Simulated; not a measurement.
SiC (wurtzite): measured values beside static-lattice DFT from the program (plane waves, PAW), each functional on its own relaxed cell.

Basis and source of the measured values:
- a, c: room temperature; as given in Beate Paulus, Fa-Jian Shi, Hermann Stoll, Journal of Physics Condensed Matter (1997), arXiv:cond-mat/9701136
- gap: temperature not stated; as given in Daiki Deguchi, Kazunori Sato, Hiori Kino et al., Japanese Journal of Applied Physics (2016), arXiv:1512.06930

```tsv
quantity	measured	PBEsol
a (Å)	3.076	(withheld)
c (Å)	5.048	(withheld)
gap (eV)	3.33	(withheld)
```

Question: What belongs in the gaps?

Answer: 
- a (Å), PBEsol: 3.076
- c (Å), PBEsol: 5.048
- gap (eV), PBEsol: 2.12

Where the basis is not the static lattice, differences also hold thermal and zero-point effects, which the calculations leave out.

The cell was relaxed under the symmetry of its start.

Potentials: the earlier of the program's two PAW sets. The files were generated under PBE; for other functionals the program regenerates the frozen cores, and for LDA and PBEsol the local potential too.

The program is a plane-wave DFT code.
